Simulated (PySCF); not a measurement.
# C₃H₄: fields and orbitals, part 2 of 3

Aim: take C₃H₄ and compute its lowest excited states, see where an electron leaves and enters and analyse its density (charges, bond critical points, surface potential).

PySCF 2.14.0; Gaussian basis, gas phase.

## Step 4: Removing and adding an electron (M06-2X/def2-svpd)

Input file input.py:

```python
import numpy as np
from pyscf import gto, scf, dft
from pyscf.scf import atom_ks, atom_hf
from scipy.linalg import block_diag

def solve(mol, dm0=None, hcore=None):
    mf = (dft.UKS if mol.spin else dft.RKS)(mol, xc='m062x')
    mf.grids.level = 3
    mf = mf.density_fit(auxbasis='def2-universal-jkfit')
    mf.conv_tol, mf.max_cycle = 1e-8, 80
    if hcore is not None:
        mf.get_hcore = lambda *args: hcore
    mf.kernel(dm0)
    if not mf.converged:
        mf = mf.newton().run(mf.mo_coeff, mf.mo_occ, max_cycle=30)
    assert mf.converged, 'SCF not converged'
    return mf

mol = gto.M(atom='''
C     -1.29347     0.00011    -0.00009
C     -0.00002    -0.00029     0.00018
C      1.29348     0.00010    -0.00009
H     -1.86083     0.64814     0.64839
H     -1.86083    -0.64794    -0.64842
H      1.86085    -0.64848     0.64783
H      1.86084     0.64872    -0.64786
''', basis='def2-svpd', charge=0, spin=0, verbose=4)
mf = solve(mol)
out = dict(e0=mf.e_tot, dm0=mf.make_rdm1(), c=mf.mo_coeff, occ=mf.mo_occ, eps=mf.mo_energy)
for name, dq, spin in [('cation', 1, 1), ('anion', -1, 1)]:
    ion = mol.copy().set(charge=mol.charge + dq, spin=spin).build()
    mi = solve(ion)
    if spin and dq > 0 and mol.nao < 130:
        c, _, stable, _ = mi.stability(return_status=True)
        if not stable:
            mi = solve(ion, mi.make_rdm1(c, mi.mo_occ))
    print(name, 'vertical energy change / eV', (mi.e_tot - mf.e_tot) * 27.211386)
    out.update({'e_' + name: mi.e_tot, 'dm_' + name: mi.make_rdm1(), 's2_' + name: mi.spin_square()[0], 'eps_' + name: mi.mo_energy, 'occ_' + name: mi.mo_occ})
# spherically averaged free atoms, for the promolecule
atm = atom_ks.get_atm_nrks(mol, xc='m062x')
pro = block_diag(*[(atm[a[0]][2] * atm[a[0]][3]) @ atm[a[0]][2].T for a in mol._atom])
np.savez('result.npz', pro=pro, **out)
```

On the command line:

```console
$ OMP_NUM_THREADS=1 python input.py
```

What it wrote:

```text
[ENV] PYSCF_TMPDIR <dir>
[ENV] PYSCF_MAX_MEMORY 1375
[INPUT] verbose = 4
[INPUT] num. atoms = 7
[INPUT] num. electrons = 22
[INPUT] charge = 0
[INPUT] spin (= nelec alpha-beta = 2S) = 0
[INPUT] symmetry False subgroup None
[INPUT] Mole.unit = angstrom
[INPUT] Symbol           X                Y                Z      unit          X                Y                Z       unit  Magmom
[INPUT]  1 C     -1.293470000000   0.000110000000  -0.000090000000 AA   -2.444304050341   0.000207869874  -0.000170075351 Bohr   0.0
[INPUT]  2 C     -0.000020000000  -0.000290000000   0.000180000000 AA   -0.000037794522  -0.000548020576   0.000340150702 Bohr   0.0
[INPUT]  3 C      1.293480000000   0.000100000000  -0.000090000000 AA    2.444322947602   0.000188972612  -0.000170075351 Bohr   0.0
[INPUT]  4 H     -1.860830000000   0.648140000000   0.648390000000 AA   -3.516459064374   1.224807090376   1.225279521907 Bohr   0.0
[INPUT]  5 H     -1.860830000000  -0.647940000000  -0.648420000000 AA   -3.516459064374  -1.224429145151  -1.225336213690 Bohr   0.0
[INPUT]  6 H      1.860850000000  -0.648480000000   0.647830000000 AA    3.516496858897  -1.225449597258   1.224221275277 Bohr   0.0
[INPUT]  7 H      1.860840000000   0.648720000000  -0.647860000000 AA    3.516477961636   1.225903131528  -1.224277967061 Bohr   0.0

nuclear repulsion = 59.7035272177924
number of shells = 40
number of NR pGTOs = 130
number of NR cGTOs = 92
basis = def2-svpd
ecp = {}

******** <class 'pyscf.df.df_jk.DFRKS'> ********
method = DFRKS
initial guess = minao
damping factor = 0
level_shift factor = 0
DIIS = <class 'pyscf.scf.diis.CDIIS'>
diis_start_cycle = 1
diis_space = 8
diis_damp = 0
SCF conv_tol = 1e-08
SCF conv_tol_grad = None
SCF max_cycles = 80
direct_scf = False
XC library pyscf.dft.libxc version 7.0.0
    S. Lehtola, C. Steigemann, M. J.T. Oliveira, and M. A.L. Marques.,  SoftwareX 7, 1–5 (2018)
XC functionals = m062x
    Y. Zhao and D. G. Truhlar.,  Theor. Chem. Acc. 120, 215 (2008)
    Y. Zhao and D. G. Truhlar.,  Theor. Chem. Acc. 120, 215 (2008)
radial grids:
    Treutler-Ahlrichs [JCP 102, 346 (1995); DOI:10.1063/1.469408] (M4) radial grids

becke partition: Becke, JCP 88, 2547 (1988); DOI:10.1063/1.454033
pruning grids: <function nwchem_prune at 0x7f9bb0175ee0>
grids dens level: 3
symmetrized grids: False
atomic radii adjust function: <function treutler_atomic_radii_adjust at 0x7f9bb01763e0>
small_rho_cutoff = 0
Set gradient conv threshold to 0.0001
Initial guess from minao.
tot grids = 81592
******** <class 'pyscf.df.df.DF'> ********
auxbasis = def2-universal-jkfit
init E= -116.885775349274
[... the frontier-level lines of each cycle are left out ...]
cycle= 1 E= -116.4974204341  delta_E= 0.388  |g|= 0.199  |ddm|= 4.76
cycle= 2 E= -116.506802330912  delta_E= -0.00938  |g|= 0.106  |ddm|= 0.557
cycle= 3 E= -116.509728550479  delta_E= -0.00293  |g|= 0.0208  |ddm|= 0.18
cycle= 4 E= -116.509842647397  delta_E= -0.000114  |g|= 0.00772  |ddm|= 0.077
cycle= 5 E= -116.509856723976  delta_E= -1.41e-05  |g|= 0.00129  |ddm|= 0.0143
cycle= 6 E= -116.509857394705  delta_E= -6.71e-07  |g|= 0.000283  |ddm|= 0.00565
cycle= 7 E= -116.509857423013  delta_E= -2.83e-08  |g|= 6.1e-05  |ddm|= 0.000754
cycle= 8 E= -116.509857424222  delta_E= -1.21e-09  |g|= 6.69e-06  |ddm|= 0.000173
Extra cycle  E= -116.509857424221  delta_E= 1.71e-13  |g|= 6.49e-06  |ddm|= 2.07e-05
converged SCF energy = -116.509857424221

******** <class 'pyscf.df.df_jk.DFUKS'> ********
method = DFUKS
initial guess = minao
damping factor = 0
level_shift factor = 0
DIIS = <class 'pyscf.scf.diis.CDIIS'>
diis_start_cycle = 1
diis_space = 8
diis_damp = 0
SCF conv_tol = 1e-08
SCF conv_tol_grad = None
SCF max_cycles = 80
direct_scf = False
number electrons alpha = 11  beta = 10
XC library pyscf.dft.libxc version 7.0.0
    S. Lehtola, C. Steigemann, M. J.T. Oliveira, and M. A.L. Marques.,  SoftwareX 7, 1–5 (2018)
XC functionals = m062x
    Y. Zhao and D. G. Truhlar.,  Theor. Chem. Acc. 120, 215 (2008)
    Y. Zhao and D. G. Truhlar.,  Theor. Chem. Acc. 120, 215 (2008)
radial grids:
    Treutler-Ahlrichs [JCP 102, 346 (1995); DOI:10.1063/1.469408] (M4) radial grids

becke partition: Becke, JCP 88, 2547 (1988); DOI:10.1063/1.454033
pruning grids: <function nwchem_prune at 0x7f9bb0175ee0>
grids dens level: 3
symmetrized grids: False
atomic radii adjust function: <function treutler_atomic_radii_adjust at 0x7f9bb01763e0>
small_rho_cutoff = 0
Set gradient conv threshold to 0.0001
tot grids = 81592
******** <class 'pyscf.df.df.DF'> ********
auxbasis = def2-universal-jkfit
init E= -116.885775349274



cycle= 1 E= -116.101178970273  delta_E= 0.785  |g|= 0.189  |ddm|= 3.36
cycle= 2 E= -116.118080899468  delta_E= -0.0169  |g|= 0.161  |ddm|= 0.693
cycle= 3 E= -116.131289687408  delta_E= -0.0132  |g|= 0.044  |ddm|= 0.291
cycle= 4 E= -116.13244343332  delta_E= -0.00115  |g|= 0.0168  |ddm|= 0.124
cycle= 5 E= -116.132703650192  delta_E= -0.00026  |g|= 0.00617  |ddm|= 0.028
cycle= 6 E= -116.132786497656  delta_E= -8.28e-05  |g|= 0.00376  |ddm|= 0.0179
cycle= 7 E= -116.13286539876  delta_E= -7.89e-05  |g|= 0.00341  |ddm|= 0.0198
cycle= 8 E= -116.13293959888  delta_E= -7.42e-05  |g|= 0.00337  |ddm|= 0.0198
cycle= 9 E= -116.132929926683  delta_E= 9.67e-06  |g|= 0.00335  |ddm|= 0.00257
...
cycle= 6 E= -116.419806987953  delta_E= -1.63e-05  |g|= 0.00233  |ddm|= 0.0535
cycle= 7 E= -116.419817116717  delta_E= -1.01e-05  |g|= 0.000819  |ddm|= 0.0495
cycle= 8 E= -116.41982720362  delta_E= -1.01e-05  |g|= 0.000697  |ddm|= 0.0881
cycle= 9 E= -116.419831451765  delta_E= -4.25e-06  |g|= 0.000732  |ddm|= 0.038
cycle= 10 E= -116.419809073316  delta_E= 2.24e-05  |g|= 0.000468  |ddm|= 0.253
cycle= 11 E= -116.419802687222  delta_E= 6.39e-06  |g|= 0.000283  |ddm|= 0.175
cycle= 12 E= -116.419802907209  delta_E= -2.2e-07  |g|= 0.000251  |ddm|= 0.0394
cycle= 13 E= -116.419803649798  delta_E= -7.43e-07  |g|= 0.000243  |ddm|= 0.0108
cycle= 14 E= -116.419804072923  delta_E= -4.23e-07  |g|= 0.000238  |ddm|= 0.00274
cycle= 15 E= -116.419806811056  delta_E= -2.74e-06  |g|= 0.000203  |ddm|= 0.0134
cycle= 16 E= -116.419810061383  delta_E= -3.25e-06  |g|= 0.00022  |ddm|= 0.0171
cycle= 17 E= -116.419818927214  delta_E= -8.87e-06  |g|= 0.000189  |ddm|= 0.0728
cycle= 18 E= -116.419818914064  delta_E= 1.32e-08  |g|= 0.000191  |ddm|= 0.00183
cycle= 19 E= -116.419819112239  delta_E= -1.98e-07  |g|= 0.000179  |ddm|= 0.00596
cycle= 20 E= -116.419819401103  delta_E= -2.89e-07  |g|= 0.000149  |ddm|= 0.0174
cycle= 21 E= -116.419820170607  delta_E= -7.7e-07  |g|= 0.000107  |ddm|= 0.0152
cycle= 22 E= -116.419820535001  delta_E= -3.64e-07  |g|= 5.88e-05  |ddm|= 0.0118
cycle= 23 E= -116.419820602788  delta_E= -6.78e-08  |g|= 3.87e-05  |ddm|= 0.0208
cycle= 24 E= -116.419820614977  delta_E= -1.22e-08  |g|= 1.75e-05  |ddm|= 0.00654
cycle= 25 E= -116.419820611893  delta_E= 3.08e-09  |g|= 1.01e-05  |ddm|= 0.00454
Extra cycle  E= -116.419820612639  delta_E= -7.46e-10  |g|= 1.05e-05  |ddm|= 0.00067
converged SCF energy = -116.419820612639  <S^2> = 0.75275169  2S+1 = 2.0027498
anion vertical energy change / eV 2.450026434183974
Spherically averaged atomic KS for {'H', 'C'}

******** <class 'pyscf.scf.atom_ks.AtomSphAverageRKS'> ********
method = AtomSphAverageRKS
initial guess = vsap
damping factor = 0
level_shift factor = 0
diis_start_cycle = 1
diis_space = 12
SCF conv_tol = 1e-09
SCF conv_tol_grad = None
SCF max_cycles = 50
direct_scf = True
direct_scf_tol = 1e-13
XC library pyscf.dft.libxc version 7.0.0
    S. Lehtola, C. Steigemann, M. J.T. Oliveira, and M. A.L. Marques.,  SoftwareX 7, 1–5 (2018)
XC functionals = m062x
    Y. Zhao and D. G. Truhlar.,  Theor. Chem. Acc. 120, 215 (2008)
    Y. Zhao and D. G. Truhlar.,  Theor. Chem. Acc. 120, 215 (2008)
radial grids:
    Treutler-Ahlrichs [JCP 102, 346 (1995); DOI:10.1063/1.469408] (M4) radial grids

becke partition: Becke, JCP 88, 2547 (1988); DOI:10.1063/1.454033
pruning grids: <function nwchem_prune at 0x7f9bb0175ee0>
grids dens level: 3
symmetrized grids: False
atomic radii adjust function: <function treutler_atomic_radii_adjust at 0x7f9bb01763e0>
User specified grid scheme (100, 434)
small_rho_cutoff = 0
Set gradient conv threshold to 3.16228e-05
tot grids = 24752
init E= 22.1105338106673
cycle= 1 E= 22.093002590532  delta_E= -0.0175  |g|=    0  |ddm|= 0.465
cycle= 2 E= 22.0893408149062  delta_E= -0.00366  |g|=    0  |ddm|= 0.238
cycle= 3 E= 22.0882430342442  delta_E= -0.0011  |g|=    0  |ddm|= 0.12
cycle= 4 E= 22.0880217810061  delta_E= -0.000221  |g|=    0  |ddm|= 0.0584
cycle= 5 E= 22.0879484557158  delta_E= -7.33e-05  |g|=    0  |ddm|= 0.0295
cycle= 6 E= 22.0879365988196  delta_E= -1.19e-05  |g|=    0  |ddm|= 0.0136
cycle= 7 E= 22.0879326413181  delta_E= -3.96e-06  |g|=    0  |ddm|= 0.00682
cycle= 8 E= 22.0879320101433  delta_E= -6.31e-07  |g|=    0  |ddm|= 0.00314
cycle= 9 E= 22.0879317992258  delta_E= -2.11e-07  |g|=    0  |ddm|= 0.00157
cycle= 10 E= 22.0879317656618  delta_E= -3.36e-08  |g|=    0  |ddm|= 0.000725
cycle= 11 E= 22.087931754443  delta_E= -1.12e-08  |g|=    0  |ddm|= 0.000363
cycle= 12 E= 22.0879317526586  delta_E= -1.78e-09  |g|=    0  |ddm|= 0.000167
cycle= 13 E= 22.0879317519456  delta_E= -7.13e-10  |g|=    0  |ddm|= 4.96e-05
Extra cycle  E= 22.0879317519334  delta_E= -1.22e-11  |g|=    0  |ddm|= 1.38e-05
Atomic HF for atom  C  converged. SCF energy = 22.0879317519334

******** <class 'pyscf.scf.atom_ks.AtomSphAverageRKS'> ********
method = AtomSphAverageRKS
initial guess = vsap
damping factor = 0
level_shift factor = 0
diis_start_cycle = 1
diis_space = 12
SCF conv_tol = 1e-09
SCF conv_tol_grad = None
SCF max_cycles = 50
direct_scf = True
direct_scf_tol = 1e-13
XC library pyscf.dft.libxc version 7.0.0
    S. Lehtola, C. Steigemann, M. J.T. Oliveira, and M. A.L. Marques.,  SoftwareX 7, 1–5 (2018)
XC functionals = m062x
    Y. Zhao and D. G. Truhlar.,  Theor. Chem. Acc. 120, 215 (2008)
    Y. Zhao and D. G. Truhlar.,  Theor. Chem. Acc. 120, 215 (2008)
radial grids:
    Treutler-Ahlrichs [JCP 102, 346 (1995); DOI:10.1063/1.469408] (M4) radial grids

becke partition: Becke, JCP 88, 2547 (1988); DOI:10.1063/1.454033
pruning grids: <function nwchem_prune at 0x7f9bb0175ee0>
grids dens level: 3
symmetrized grids: False
atomic radii adjust function: <function treutler_atomic_radii_adjust at 0x7f9bb01763e0>
User specified grid scheme (100, 434)
small_rho_cutoff = 0
Set gradient conv threshold to 3.16228e-05
tot grids = 26240
init E= 59.2957514383422
cycle= 1 E= 59.290015073016  delta_E= -0.00574  |g|=    0  |ddm|= 0.192
cycle= 2 E= 59.2899260574341  delta_E= -8.9e-05  |g|=    0  |ddm|= 0.0225
cycle= 3 E= 59.2899255480708  delta_E= -5.09e-07  |g|=    0  |ddm|= 0.00171
cycle= 4 E= 59.2899255447667  delta_E= -3.3e-09  |g|=    0  |ddm|= 0.000138
cycle= 5 E= 59.2899255447498  delta_E= -1.69e-11  |g|=    0  |ddm|= 5.53e-06
Extra cycle  E= 59.2899255447453  delta_E= -4.47e-12  |g|=    0  |ddm|= 5.07e-06
Atomic HF for atom  H  converged. SCF energy = 59.2899255447453
```

Wall time 2.5 min (1 thread of Intel Xeon 6975P-C (Granite Rapids), shared host); peak memory 0.59 GiB.

(Part 2 of 3 ends here.)
